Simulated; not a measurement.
# SiH− (triplet): PBE0, B3LYP, r2SCAN0 over a scan of the distance Si1–H2, aug-cc-pVDZ, part 2 of 3

Gaussian basis; aug-cc-pVDZ, all electrons in the functionals. Earlier steps stand in the parts before.

## (14) B3LYP, 1.408 Å

in.yaml

```yaml
crystal:
  periodic: [false, false, false]
  atoms:
    - {symbol: Si, position_ang: [0.000000, 0.000000, 0.000000]}
    - {symbol: H, position_ang: [0.000000, 0.000000, 1.408000]}
basis:
  gaussian: {orbitals: aug-cc-pVDZ}
total_charge: -1
magnetization: {spin_polarized: true, initial_magnetization: 2}
hamiltonian: {xc: {name: B3LYP}}
```

Command:

```console
> dft run in.yaml --threads 1 --pin off --events-out ev --progress --plain --max-ram 2393MiB
```

Standard output, shortened:

```text
Functional definition: B3LYP
  name "B3LYP"
  cite "Stephens, Devlin, Chabalowski & Frisch, J. Phys. Chem. 98, 11623 (1994) doi:10.1021/j100096a001"
  cite "Becke, Phys. Rev. A 38, 3098 (1988) doi:10.1103/PhysRevA.38.3098"
  cite "Lee, Yang & Parr, Phys. Rev. B 37, 785 (1988) doi:10.1103/PhysRevB.37.785"
  cite "Vosko, Wilk & Nusair, Can. J. Phys. 58, 1200 (1980) doi:10.1139/p80-159"
[...]
363 factors; integrals over basis functions are off by at most 1.2e-3 eV
[...]
mean field -7892.58501325 eV, -290.0471494505 hartree, gradient 3.9e-5 eV, S^2 2.006027; 0 other end points of the search recorded, 0 dependent functions left out
reference -7892.58516436 eV, -290.0471550039 hartree; 9, 7 occupied and 27, 29 virtual orbitals, 363 factors
Total energy: -7892.58516436 eV, -290.0471550039 hartree
```

It took 0.63 s on 1 thread of Arm Neoverse V1, shared host.

From the report: ⟨S²⟩ of the determinant 2.006 (pure triplet: 2.00).

## (15) B3LYP, 1.559 Å

Changes to in.yaml since step 14:

```diff
@@ -4,3 +4,3 @@
     - {symbol: Si, position_ang: [0.000000, 0.000000, 0.000000]}
-    - {symbol: H, position_ang: [0.000000, 0.000000, 1.408000]}
+    - {symbol: H, position_ang: [0.000000, 0.000000, 1.559400]}
 basis:
```

The command is unchanged.

Standard output, shortened:

```text
Functional definition: B3LYP
  name "B3LYP"
  cite "Stephens, Devlin, Chabalowski & Frisch, J. Phys. Chem. 98, 11623 (1994) doi:10.1021/j100096a001"
  cite "Becke, Phys. Rev. A 38, 3098 (1988) doi:10.1103/PhysRevA.38.3098"
  cite "Lee, Yang & Parr, Phys. Rev. B 37, 785 (1988) doi:10.1103/PhysRevB.37.785"
  cite "Vosko, Wilk & Nusair, Can. J. Phys. 58, 1200 (1980) doi:10.1139/p80-159"
[...]
363 factors; integrals over basis functions are off by at most 1.0e-3 eV
[...]
mean field -7892.78493021 eV, -290.0544962635 hartree, gradient 7.8e-5 eV, S^2 2.005800; 0 other end points of the search recorded, 0 dependent functions left out
reference -7892.78508382 eV, -290.0545019084 hartree; 9, 7 occupied and 27, 29 virtual orbitals, 363 factors
Total energy: -7892.78508382 eV, -290.0545019084 hartree
```

It took 0.63 s on 1 thread of Arm Neoverse V1, shared host.

From the report: ⟨S²⟩ of the determinant 2.006 (pure triplet: 2.00).

## (16) B3LYP, 1.682 Å

Changes to in.yaml since step 15:

```diff
@@ -4,3 +4,3 @@
     - {symbol: Si, position_ang: [0.000000, 0.000000, 0.000000]}
-    - {symbol: H, position_ang: [0.000000, 0.000000, 1.559400]}
+    - {symbol: H, position_ang: [0.000000, 0.000000, 1.682000]}
 basis:
```

The command is unchanged.

Standard output, shortened:

```text
Functional definition: B3LYP
  name "B3LYP"
  cite "Stephens, Devlin, Chabalowski & Frisch, J. Phys. Chem. 98, 11623 (1994) doi:10.1021/j100096a001"
  cite "Becke, Phys. Rev. A 38, 3098 (1988) doi:10.1103/PhysRevA.38.3098"
  cite "Lee, Yang & Parr, Phys. Rev. B 37, 785 (1988) doi:10.1103/PhysRevB.37.785"
  cite "Vosko, Wilk & Nusair, Can. J. Phys. 58, 1200 (1980) doi:10.1139/p80-159"
[...]
363 factors; integrals over basis functions are off by at most 9.5e-4 eV
[...]
mean field -7892.72355907 eV, -290.0522409158 hartree, gradient 1.0e-5 eV, S^2 2.005666; 0 other end points of the search recorded, 0 dependent functions left out
reference -7892.72371547 eV, -290.0522466631 hartree; 9, 7 occupied and 27, 29 virtual orbitals, 363 factors
Total energy: -7892.72371547 eV, -290.0522466631 hartree
```

It took 0.63 s on 1 thread of Arm Neoverse V1, shared host.

From the report: ⟨S²⟩ of the determinant 2.006 (pure triplet: 2.00).

From 1.559 Å: +1.4 kcal/mol.

## (17) B3LYP, 1.868 Å

Changes to in.yaml since step 16:

```diff
@@ -4,3 +4,3 @@
     - {symbol: Si, position_ang: [0.000000, 0.000000, 0.000000]}
-    - {symbol: H, position_ang: [0.000000, 0.000000, 1.682000]}
+    - {symbol: H, position_ang: [0.000000, 0.000000, 1.868000]}
 basis:
```

The command is unchanged.

Standard output, shortened:

```text
Functional definition: B3LYP
  name "B3LYP"
  cite "Stephens, Devlin, Chabalowski & Frisch, J. Phys. Chem. 98, 11623 (1994) doi:10.1021/j100096a001"
  cite "Becke, Phys. Rev. A 38, 3098 (1988) doi:10.1103/PhysRevA.38.3098"
  cite "Lee, Yang & Parr, Phys. Rev. B 37, 785 (1988) doi:10.1103/PhysRevB.37.785"
  cite "Vosko, Wilk & Nusair, Can. J. Phys. 58, 1200 (1980) doi:10.1139/p80-159"
[...]
363 factors; integrals over basis functions are off by at most 1.1e-3 eV
[...]
mean field -7892.45251840 eV, -290.0422803548 hartree, gradient 2.6e-5 eV, S^2 2.005716; 0 other end points of the search recorded, 0 dependent functions left out
reference -7892.45267859 eV, -290.0422862414 hartree; 9, 7 occupied and 27, 29 virtual orbitals, 363 factors
Total energy: -7892.45267859 eV, -290.0422862414 hartree
```

Wall time 0.6 s (1 thread of Arm Neoverse V1, shared host).

From the report: ⟨S²⟩ of the determinant 2.006 (pure triplet: 2.00).

From 1.559 Å: +7.7 kcal/mol.

## (18) B3LYP, 2.157 Å

Changes to in.yaml since step 17:

```diff
@@ -4,3 +4,3 @@
     - {symbol: Si, position_ang: [0.000000, 0.000000, 0.000000]}
-    - {symbol: H, position_ang: [0.000000, 0.000000, 1.868000]}
+    - {symbol: H, position_ang: [0.000000, 0.000000, 2.157000]}
 basis:
```

The command is unchanged.

Standard output, shortened:

```text
Functional definition: B3LYP
  name "B3LYP"
  cite "Stephens, Devlin, Chabalowski & Frisch, J. Phys. Chem. 98, 11623 (1994) doi:10.1021/j100096a001"
  cite "Becke, Phys. Rev. A 38, 3098 (1988) doi:10.1103/PhysRevA.38.3098"
  cite "Lee, Yang & Parr, Phys. Rev. B 37, 785 (1988) doi:10.1103/PhysRevB.37.785"
  cite "Vosko, Wilk & Nusair, Can. J. Phys. 58, 1200 (1980) doi:10.1139/p80-159"
[...]
363 factors; integrals over basis functions are off by at most 1.1e-3 eV
[...]
mean field -7891.90918992 eV, -290.0223134015 hartree, gradient 1.3e-5 eV, S^2 2.007651; 0 other end points of the search recorded, 0 dependent functions left out
reference -7891.90935423 eV, -290.0223194395 hartree; 9, 7 occupied and 27, 29 virtual orbitals, 363 factors
Total energy: -7891.90935423 eV, -290.0223194395 hartree
```

It took 0.63 s on 1 thread of Arm Neoverse V1, shared host.

From the report: ⟨S²⟩ of the determinant 2.008 (pure triplet: 2.00).

From 1.559 Å: +20.2 kcal/mol.

## (19) B3LYP, 2.536 Å

Changes to in.yaml since step 18:

```diff
@@ -4,3 +4,3 @@
     - {symbol: Si, position_ang: [0.000000, 0.000000, 0.000000]}
-    - {symbol: H, position_ang: [0.000000, 0.000000, 2.157000]}
+    - {symbol: H, position_ang: [0.000000, 0.000000, 2.536000]}
 basis:
```

Launched as before.

Standard output, shortened:

```text
Functional definition: B3LYP
  name "B3LYP"
  cite "Stephens, Devlin, Chabalowski & Frisch, J. Phys. Chem. 98, 11623 (1994) doi:10.1021/j100096a001"
  cite "Becke, Phys. Rev. A 38, 3098 (1988) doi:10.1103/PhysRevA.38.3098"
  cite "Lee, Yang & Parr, Phys. Rev. B 37, 785 (1988) doi:10.1103/PhysRevB.37.785"
  cite "Vosko, Wilk & Nusair, Can. J. Phys. 58, 1200 (1980) doi:10.1139/p80-159"
[...]
363 factors; integrals over basis functions are off by at most 7.5e-4 eV
[...]
mean field -7891.26780735 eV, -289.9987430266 hartree, gradient 2.1e-5 eV, S^2 2.026864; 3 other end points of the search recorded, 0 dependent functions left out
reference -7891.26798100 eV, -289.9987494083 hartree; 9, 7 occupied and 27, 29 virtual orbitals, 363 factors
Total energy: -7891.26798100 eV, -289.9987494083 hartree
```

It took 0.81 s on 1 thread of Arm Neoverse V1, shared host.

From the report: ⟨S²⟩ of the determinant 2.027 (pure triplet: 2.00).

From 1.559 Å: +35.0 kcal/mol.

## (20) B3LYP, 2.895 Å

Changes to in.yaml since step 19:

```diff
@@ -4,3 +4,3 @@
     - {symbol: Si, position_ang: [0.000000, 0.000000, 0.000000]}
-    - {symbol: H, position_ang: [0.000000, 0.000000, 2.536000]}
+    - {symbol: H, position_ang: [0.000000, 0.000000, 2.895000]}
 basis:
```

Same command.

Standard output, shortened:

```text
Functional definition: B3LYP
  name "B3LYP"
  cite "Stephens, Devlin, Chabalowski & Frisch, J. Phys. Chem. 98, 11623 (1994) doi:10.1021/j100096a001"
  cite "Becke, Phys. Rev. A 38, 3098 (1988) doi:10.1103/PhysRevA.38.3098"
  cite "Lee, Yang & Parr, Phys. Rev. B 37, 785 (1988) doi:10.1103/PhysRevB.37.785"
  cite "Vosko, Wilk & Nusair, Can. J. Phys. 58, 1200 (1980) doi:10.1139/p80-159"
[...]
363 factors; integrals over basis functions are off by at most 7.9e-4 eV
[...]
mean field -7890.82978680 eV, -289.9826460683 hartree, gradient 1.3e-5 eV, S^2 2.139906; 3 other end points of the search recorded, 0 dependent functions left out
reference -7890.82996648 eV, -289.9826526715 hartree; 9, 7 occupied and 27, 29 virtual orbitals, 363 factors
Total energy: -7890.82996648 eV, -289.9826526715 hartree
```

Wall time 0.87 s (1 thread of Arm Neoverse V1, shared host).

From the report: ⟨S²⟩ of the determinant 2.140 (pure triplet: 2.00).

From 1.559 Å: +45.1 kcal/mol.

## (21) B3LYP, 3.507 Å

Changes to in.yaml since step 20:

```diff
@@ -4,3 +4,3 @@
     - {symbol: Si, position_ang: [0.000000, 0.000000, 0.000000]}
-    - {symbol: H, position_ang: [0.000000, 0.000000, 2.895000]}
+    - {symbol: H, position_ang: [0.000000, 0.000000, 3.507000]}
 basis:
```

Same command.

Standard output, shortened:

```text
Functional definition: B3LYP
  name "B3LYP"
  cite "Stephens, Devlin, Chabalowski & Frisch, J. Phys. Chem. 98, 11623 (1994) doi:10.1021/j100096a001"
  cite "Becke, Phys. Rev. A 38, 3098 (1988) doi:10.1103/PhysRevA.38.3098"
  cite "Lee, Yang & Parr, Phys. Rev. B 37, 785 (1988) doi:10.1103/PhysRevB.37.785"
  cite "Vosko, Wilk & Nusair, Can. J. Phys. 58, 1200 (1980) doi:10.1139/p80-159"
[...]
363 factors; integrals over basis functions are off by at most 8.2e-4 eV
[...]
mean field -7890.43147835 eV, -289.9680085028 hartree, gradient 1.9e-5 eV, S^2 2.397414; 10 other end points of the search recorded, 0 dependent functions left out
reference -7890.43166211 eV, -289.9680152558 hartree; 9, 7 occupied and 27, 29 virtual orbitals, 363 factors
Total energy: -7890.43166211 eV, -289.9680152558 hartree
```

Wall time 2.8 s (1 thread of Arm Neoverse V1, shared host).

From the report: ⟨S²⟩ of the determinant 2.397 (pure triplet: 2.00).

From 1.559 Å: +54.3 kcal/mol.

## (22) B3LYP, 4.164 Å

Changes to in.yaml since step 21:

```diff
@@ -4,3 +4,3 @@
     - {symbol: Si, position_ang: [0.000000, 0.000000, 0.000000]}
-    - {symbol: H, position_ang: [0.000000, 0.000000, 3.507000]}
+    - {symbol: H, position_ang: [0.000000, 0.000000, 4.164000]}
 basis:
```

Same command.

Standard output, shortened:

```text
Functional definition: B3LYP
  name "B3LYP"
  cite "Stephens, Devlin, Chabalowski & Frisch, J. Phys. Chem. 98, 11623 (1994) doi:10.1021/j100096a001"
  cite "Becke, Phys. Rev. A 38, 3098 (1988) doi:10.1103/PhysRevA.38.3098"
  cite "Lee, Yang & Parr, Phys. Rev. B 37, 785 (1988) doi:10.1103/PhysRevB.37.785"
  cite "Vosko, Wilk & Nusair, Can. J. Phys. 58, 1200 (1980) doi:10.1139/p80-159"
[...]
363 factors; integrals over basis functions are off by at most 8.3e-4 eV
[...]
mean field -7890.25360978 eV, -289.9614719536 hartree, gradient 9.4e-6 eV, S^2 2.520703; 16 other end points of the search recorded, 0 dependent functions left out
reference -7890.25379950 eV, -289.9614789254 hartree; 9, 7 occupied and 27, 29 virtual orbitals, 363 factors
Total energy: -7890.25379950 eV, -289.9614789254 hartree
```

It took 5 s on 1 thread of Arm Neoverse V1, shared host.

From the report: ⟨S²⟩ of the determinant 2.521 (pure triplet: 2.00). The determinant of B3LYP (⟨S²⟩ 2.52) is far from a pure spin state, so its energy mixes those of several spin states; that is harmless only where they are near-degenerate.

From 1.559 Å: +58.4 kcal/mol.

## (23) B3LYP, 5.223 Å

Changes to in.yaml since step 22:

```diff
@@ -4,3 +4,3 @@
     - {symbol: Si, position_ang: [0.000000, 0.000000, 0.000000]}
-    - {symbol: H, position_ang: [0.000000, 0.000000, 4.164000]}
+    - {symbol: H, position_ang: [0.000000, 0.000000, 5.223000]}
 basis:
```

Same command.

Standard output, shortened:

```text
Functional definition: B3LYP
  name "B3LYP"
  cite "Stephens, Devlin, Chabalowski & Frisch, J. Phys. Chem. 98, 11623 (1994) doi:10.1021/j100096a001"
  cite "Becke, Phys. Rev. A 38, 3098 (1988) doi:10.1103/PhysRevA.38.3098"
  cite "Lee, Yang & Parr, Phys. Rev. B 37, 785 (1988) doi:10.1103/PhysRevB.37.785"
  cite "Vosko, Wilk & Nusair, Can. J. Phys. 58, 1200 (1980) doi:10.1139/p80-159"
[...]
363 factors; integrals over basis functions are off by at most 5.7e-4 eV
[...]
mean field -7890.17232085 eV, -289.9584846402 hartree, gradient 5.8e-6 eV, S^2 2.583780; 15 other end points of the search recorded, 0 dependent functions left out
reference -7890.17252170 eV, -289.9584920213 hartree; 9, 7 occupied and 27, 29 virtual orbitals, 363 factors
Total energy: -7890.17252170 eV, -289.9584920213 hartree
```

Wall time 6 s (1 thread of Arm Neoverse V1, shared host).

From the report: ⟨S²⟩ of the determinant 2.584 (pure triplet: 2.00). The determinant of B3LYP (⟨S²⟩ 2.58) is far from a pure spin state, so its energy mixes those of several spin states; that is harmless only where they are near-degenerate.

From 1.559 Å: +60.2 kcal/mol.

## (24) r2SCAN0, 1.256 Å

in.yaml

```yaml
crystal:
  periodic: [false, false, false]
  atoms:
    - {symbol: Si, position_ang: [0.000000, 0.000000, 0.000000]}
    - {symbol: H, position_ang: [0.000000, 0.000000, 1.256000]}
basis:
  gaussian: {orbitals: aug-cc-pVDZ}
total_charge: -1
magnetization: {spin_polarized: true, initial_magnetization: 2}
hamiltonian: {xc: {name: r2SCAN0}}
```

Same command.

Standard output, shortened:

```text
Functional definition: r2SCAN0
  name "r2SCAN0"
  cite "Bursch, Neugebauer, Ehlert & Grimme, J. Chem. Phys. 156, 134105 (2022) doi:10.1063/5.0086040"
  cite "Furness, Kaplan, Ning, Perdew & Sun, J. Phys. Chem. Lett. 11, 8208 (2020) doi:10.1021/acs.jpclett.0c02405"
  cite "Furness, Kaplan, Ning, Perdew & Sun, J. Phys. Chem. Lett. 11, 9248 (2020) doi:10.1021/acs.jpclett.0c03077"
  parent r2scan
[...]
363 factors; integrals over basis functions are off by at most 1.3e-3 eV
[...]
mean field -7890.41066739 eV, -289.9672437142 hartree, gradient 1.8e-5 eV, S^2 2.016087; 0 other end points of the search recorded, 0 dependent functions left out
reference -7890.41069790 eV, -289.9672448354 hartree; 9, 7 occupied and 27, 29 virtual orbitals, 363 factors
Total energy: -7890.41069790 eV, -289.9672448354 hartree
```

Run time: 1.4 s. Hardware: 1 thread of Arm Neoverse V1, shared host.

From the report: ⟨S²⟩ of the determinant 2.016 (pure triplet: 2.00).

## (25) r2SCAN0, 1.408 Å

Changes to in.yaml since step 24:

```diff
@@ -4,3 +4,3 @@
     - {symbol: Si, position_ang: [0.000000, 0.000000, 0.000000]}
-    - {symbol: H, position_ang: [0.000000, 0.000000, 1.256000]}
+    - {symbol: H, position_ang: [0.000000, 0.000000, 1.408000]}
 basis:
```

Same command.

Standard output, shortened:

```text
Functional definition: r2SCAN0
  name "r2SCAN0"
  cite "Bursch, Neugebauer, Ehlert & Grimme, J. Chem. Phys. 156, 134105 (2022) doi:10.1063/5.0086040"
  cite "Furness, Kaplan, Ning, Perdew & Sun, J. Phys. Chem. Lett. 11, 8208 (2020) doi:10.1021/acs.jpclett.0c02405"
  cite "Furness, Kaplan, Ning, Perdew & Sun, J. Phys. Chem. Lett. 11, 9248 (2020) doi:10.1021/acs.jpclett.0c03077"
  parent r2scan
[...]
363 factors; integrals over basis functions are off by at most 1.2e-3 eV
[...]
mean field -7891.18824513 eV, -289.9958191690 hartree, gradient 2.5e-5 eV, S^2 2.015622; 0 other end points of the search recorded, 0 dependent functions left out
reference -7891.18827611 eV, -289.9958203075 hartree; 9, 7 occupied and 27, 29 virtual orbitals, 363 factors
Total energy: -7891.18827611 eV, -289.9958203075 hartree
```

Wall time 1.4 s (1 thread of Arm Neoverse V1, shared host).

From the report: ⟨S²⟩ of the determinant 2.016 (pure triplet: 2.00).

## (26) r2SCAN0, 1.559 Å

Changes to in.yaml since step 25:

```diff
@@ -4,3 +4,3 @@
     - {symbol: Si, position_ang: [0.000000, 0.000000, 0.000000]}
-    - {symbol: H, position_ang: [0.000000, 0.000000, 1.408000]}
+    - {symbol: H, position_ang: [0.000000, 0.000000, 1.559400]}
 basis:
```

Same command.

Standard output, shortened:

```text
Functional definition: r2SCAN0
  name "r2SCAN0"
  cite "Bursch, Neugebauer, Ehlert & Grimme, J. Chem. Phys. 156, 134105 (2022) doi:10.1063/5.0086040"
  cite "Furness, Kaplan, Ning, Perdew & Sun, J. Phys. Chem. Lett. 11, 8208 (2020) doi:10.1021/acs.jpclett.0c02405"
  cite "Furness, Kaplan, Ning, Perdew & Sun, J. Phys. Chem. Lett. 11, 9248 (2020) doi:10.1021/acs.jpclett.0c03077"
  parent r2scan
[...]
363 factors; integrals over basis functions are off by at most 1.0e-3 eV
[...]
mean field -7891.37566293 eV, -290.0027066461 hartree, gradient 3.8e-5 eV, S^2 2.015161; 0 other end points of the search recorded, 0 dependent functions left out
reference -7891.37569434 eV, -290.0027078003 hartree; 9, 7 occupied and 27, 29 virtual orbitals, 363 factors
Total energy: -7891.37569434 eV, -290.0027078003 hartree
```

Wall time 1.4 s (1 thread of Arm Neoverse V1, shared host).

From the report: ⟨S²⟩ of the determinant 2.015 (pure triplet: 2.00).

## (27) r2SCAN0, 1.682 Å

Changes to in.yaml since step 26:

```diff
@@ -4,3 +4,3 @@
     - {symbol: Si, position_ang: [0.000000, 0.000000, 0.000000]}
-    - {symbol: H, position_ang: [0.000000, 0.000000, 1.559400]}
+    - {symbol: H, position_ang: [0.000000, 0.000000, 1.682000]}
 basis:
```

The command is unchanged.

Standard output, shortened:

```text
Functional definition: r2SCAN0
  name "r2SCAN0"
  cite "Bursch, Neugebauer, Ehlert & Grimme, J. Chem. Phys. 156, 134105 (2022) doi:10.1063/5.0086040"
  cite "Furness, Kaplan, Ning, Perdew & Sun, J. Phys. Chem. Lett. 11, 8208 (2020) doi:10.1021/acs.jpclett.0c02405"
  cite "Furness, Kaplan, Ning, Perdew & Sun, J. Phys. Chem. Lett. 11, 9248 (2020) doi:10.1021/acs.jpclett.0c03077"
  parent r2scan
[...]
363 factors; integrals over basis functions are off by at most 9.5e-4 eV
[...]
mean field -7891.29863200 eV, -289.9998758116 hartree, gradient 5.5e-5 eV, S^2 2.014752; 0 other end points of the search recorded, 0 dependent functions left out
reference -7891.29866367 eV, -289.9998769754 hartree; 9, 7 occupied and 27, 29 virtual orbitals, 363 factors
Total energy: -7891.29866367 eV, -289.9998769754 hartree
```

It took 1.4 s on 1 thread of Arm Neoverse V1, shared host.

From the report: ⟨S²⟩ of the determinant 2.015 (pure triplet: 2.00).

From 1.559 Å: +1.8 kcal/mol.

[end of part 2 of 3]
